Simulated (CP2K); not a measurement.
# C3H6O (acetone): PM3

What is the energy change on altering one bond length of C3H6O (acetone) at PM3? 

Program for the calculation: CP2K 2026.2.

**The experiment to reproduce.**

NIST CCCBDB quotes, for the gas: dipole moment 2.88 D.

The runs below are set against these values where they give the same quantity.

## Step 1: Starting point

C3H6O: 10 atoms, total charge 0, spin state singlet. As SMILES, `CC(C)=O`. The shape is that of a PBE0-D4/def2-TZVP optimisation.

Bond lengths: C1–C2 1.506 Å, C2–C3 1.506 Å, C2–O4 1.206 Å, C1–H5 1.093 Å, C1–H6 1.094 Å, C1–H7 1.088 Å, C3–H8 1.094 Å, C3–H9 1.088 Å, C3–H10 1.093 Å. Some angles: C1–C2–C3 116.4°, C1–C2–O4 121.8°, C3–C2–O4 121.8°, C2–C1–H5 110.6°, C2–C1–H6 109.7°, C2–C1–H7 110.1°, C2–C3–H8 109.7°, C2–C3–H9 110.1°, C2–C3–H10 110.6°, H5–C1–H6 106.8°.

## Step 2: A single-point energy at PM3

Contents of qs.inp:

```
&GLOBAL
   PROJECT_NAME qs
   RUN_TYPE ENERGY
   PRINT_LEVEL MEDIUM
&END GLOBAL

&FORCE_EVAL
   METHOD QS
   &DFT
      CHARGE 0
      MULTIPLICITY 1
      &QS
         METHOD PM3
         EPS_DEFAULT 1.0E-10
         &SE
            &COULOMB
               CUTOFF [angstrom] 50
               RC_RANGE [angstrom] 0
            &END COULOMB
            &EXCHANGE
               CUTOFF [angstrom] 50
               RC_RANGE [angstrom] 0
            &END EXCHANGE
         &END SE
      &END QS
      &POISSON
         PERIODIC NONE
         POISSON_SOLVER ANALYTIC
      &END POISSON
      &SCF
         SCF_GUESS ATOMIC
         EPS_SCF 1.0E-07
         MAX_SCF 80
         &DIAGONALIZATION
            ALGORITHM STANDARD
         &END DIAGONALIZATION
         &MIXING
            METHOD DIRECT_P_MIXING
            ALPHA 0.4
         &END MIXING
      &END SCF
      &PRINT
         &MOMENTS
            PERIODIC F
            REFERENCE COM
            MAX_MOMENT 1
         &END MOMENTS
         &MO ON
            ENERGIES T
            OCCUPATION_NUMBERS T
            NDIGITS 6
            &EACH
               QS_SCF 0
            &END EACH
            ADD_LAST NUMERIC
         &END MO
         &HIRSHFELD OFF
         &END HIRSHFELD
      &END PRINT
   &END DFT
   &SUBSYS
      &CELL
         ABC [angstrom] 11.1 11.2 11.2
         PERIODIC NONE
      &END CELL
      &COORD
         UNIT bohr
         C     -1.4428059     1.5943619    -1.1442292
         C      0.9410836     0.0882502    -0.7570243
         C      0.9922952    -1.6368808     1.5063007
         O      2.7117570     0.2547351    -2.1809329
         H     -3.0940486     0.3524339    -1.1551896
         H     -1.6979189     2.9116900     0.4289678
         H     -1.3375482     2.6444827    -2.9094223
         H     -0.4420069    -3.1106782     1.2918168
         H      2.8472504    -2.5050210     1.6928167
         H      0.5217534    -0.5933740     3.2265184
      &END COORD
      &TOPOLOGY
         &CENTER_COORDINATES
         &END CENTER_COORDINATES
      &END TOPOLOGY
   &END SUBSYS
&END FORCE_EVAL
```

Launch:

```bash
$ OMP_NUM_THREADS=1 cp2k.psmp -i qs.inp -o qs.out
```

Output:

```text
CP2K| version string:                                       CP2K version 2026.2
[...]
 GLOBAL| Method name                                                        CP2K
[...]
 GLOBAL| Run type                                                         ENERGY
[...]
                             - Atoms:                                         10
[...]
                             - Spherical basis functions:                     22
[...]
 Number of electrons:                                                         24
[...]
     1 P_Mix/Diag. 0.40E+00    0.0     0.77123622       -20.4898312945 -2.05E+01
[...]
    24 DIIS/Diag.  0.66E-07    0.0     0.00000004       -27.2726483312  2.84E-14
  *** SCF run converged in    24 steps ***
  Core-core repulsion energy [eV]:                           1557.19174870819961
  Core Hamiltonian energy [eV]:                             -1147.21369286619233
  Two-electron integral energy [eV]:                        -2304.20911673570527
  Electronic energy [eV]:                                   -2299.31825123404451
  Total energy [eV]:                                         -742.12650252584513
  Atomic reference energy [eV]:                               739.84221781921497
  Heat of formation [kcal/mol]:                               -52.67686091249828
[...]
 SE_DIPOLE| Moment [Debye]          2.10494544       0.19754187      -1.69302509
 SE_DIPOLE| Derivative [a.u.]       0.00000000       0.00000000       0.00000000
 ENERGY| Total FORCE_EVAL ( QS ) energy [hartree]            -27.272648331225447
[...]
```

Run time: 0.3 s. Hardware: 1 thread of Arm Neoverse V1, shared host.

## Step 3: The distorted shape at the same level

Contents of qs.inp:

```
&FORCE_EVAL
 METHOD QUICKSTEP
 &DFT
  CHARGE 0
  MULTIPLICITY 1
  &QS
   METHOD PM3
   EPS_DEFAULT 1.0E-10
   &SE
    &COULOMB
     CUTOFF [angstrom] 50
     RC_RANGE [angstrom] 0
    &END COULOMB
    &EXCHANGE
     CUTOFF [angstrom] 50
     RC_RANGE [angstrom] 0
    &END EXCHANGE
   &END SE
  &END QS
  &POISSON
   PERIODIC NONE
   POISSON_SOLVER ANALYTIC
  &END POISSON
  &SCF
   SCF_GUESS ATOMIC
   EPS_SCF 1.0E-07
   MAX_SCF 80
   &DIAGONALIZATION
    ALGORITHM STANDARD
   &END DIAGONALIZATION
   &MIXING
    METHOD DIRECT_P_MIXING
    ALPHA 0.4
   &END MIXING
  &END SCF
  &PRINT
   &MOMENTS
    PERIODIC F
    REFERENCE COM
    MAX_MOMENT 1
   &END MOMENTS
   &MO ON
    ENERGIES T
    OCCUPATION_NUMBERS T
    NDIGITS 6
    &EACH
     QS_SCF 0
    &END EACH
    ADD_LAST NUMERIC
   &END MO
   &HIRSHFELD OFF
   &END HIRSHFELD
  &END PRINT
 &END DFT
 &SUBSYS
  &CELL
   ABC [angstrom] 11.5 11.4 11.3
   PERIODIC NONE
  &END CELL
  &COORD
   UNIT bohr
   C     -2.1579217     2.0461633    -1.2603831
   C      0.9410836     0.0882502    -0.7570243
   C      0.9922952    -1.6368808     1.5063007
   O      2.7117570     0.2547351    -2.1809329
   H     -3.8091644     0.8042353    -1.2713435
   H     -2.4130348     3.3634914     0.3128139
   H     -2.0526640     3.0962841    -3.0255762
   H     -0.4420069    -3.1106782     1.2918168
   H      2.8472504    -2.5050210     1.6928167
   H      0.5217534    -0.5933740     3.2265184
  &END COORD
  &TOPOLOGY
   &CENTER_COORDINATES
   &END CENTER_COORDINATES
  &END TOPOLOGY
 &END SUBSYS
&END FORCE_EVAL

&GLOBAL
 PROJECT_NAME qs
 RUN_TYPE ENERGY
 PRINT_LEVEL MEDIUM
&END GLOBAL
```

Launch:

```bash
$ OMP_NUM_THREADS=1 cp2k.psmp qs.inp > qs.out
```

Output:

```text
CP2K| version string:                                       CP2K version 2026.2
[...]
 GLOBAL| Method name                                                        CP2K
[...]
 GLOBAL| Run type                                                         ENERGY
[...]
                             - Atoms:                                         10
[...]
                             - Spherical basis functions:                     22
[...]
 Number of electrons:                                                         24
[...]
     1 P_Mix/Diag. 0.40E+00    0.0     0.76660299       -20.6361556870 -2.06E+01
[...]
    24 DIIS/Diag.  0.57E-07    0.0     0.00000003       -27.2166248369 -7.11E-14
  *** SCF run converged in    24 steps ***
  Core-core repulsion energy [eV]:                           1476.02275888485610
  Core Hamiltonian energy [eV]:                             -1140.70338596421084
  Two-electron integral energy [eV]:                        -2151.84279727361491
  Electronic energy [eV]:                                   -2216.62478460101829
  Total energy [eV]:                                         -740.60202571616242
  Atomic reference energy [eV]:                               739.84221781921497
  Heat of formation [kcal/mol]:                               -17.52158773884225
[...]
 SE_DIPOLE| Moment [Debye]          1.80020792       0.36835626      -1.69094245
 SE_DIPOLE| Derivative [a.u.]       0.00000000       0.00000000       0.00000000
 ENERGY| Total FORCE_EVAL ( QS ) energy [hartree]            -27.216624836877678
[...]
```

It took 0.31 s on 1 thread of Arm Neoverse V1, shared host.

## Step 4: Results

At PM3:

```
                                                         quantity           value
                                        first shape: total energy    -27.27265 Eh
                                       first shape: dipole moment          2.71 D
                                         first shape: HOMO energy       -10.75 eV
                                   first shape: heat of formation  -52.7 kcal/mol
                                    distorted shape: total energy    -27.21662 Eh
                                   distorted shape: dipole moment          2.50 D
                                     distorted shape: HOMO energy       -10.04 eV
                               distorted shape: heat of formation  -17.5 kcal/mol
energy change with the C1–C2 bond stretched from 1.506 to 1.958 Å        1.524 eV
```

**Reading.** With the C1–C2 bond stretched from 1.506 to 1.958 Å the energy rises by 1.52 eV (35 kcal/mol). The first shape isn't relaxed at this level, so the change isn't measured from a minimum. The measured dipole moment is 2.88 D (NIST CCCBDB); the computed value is 0.17 D (6 %) too low.
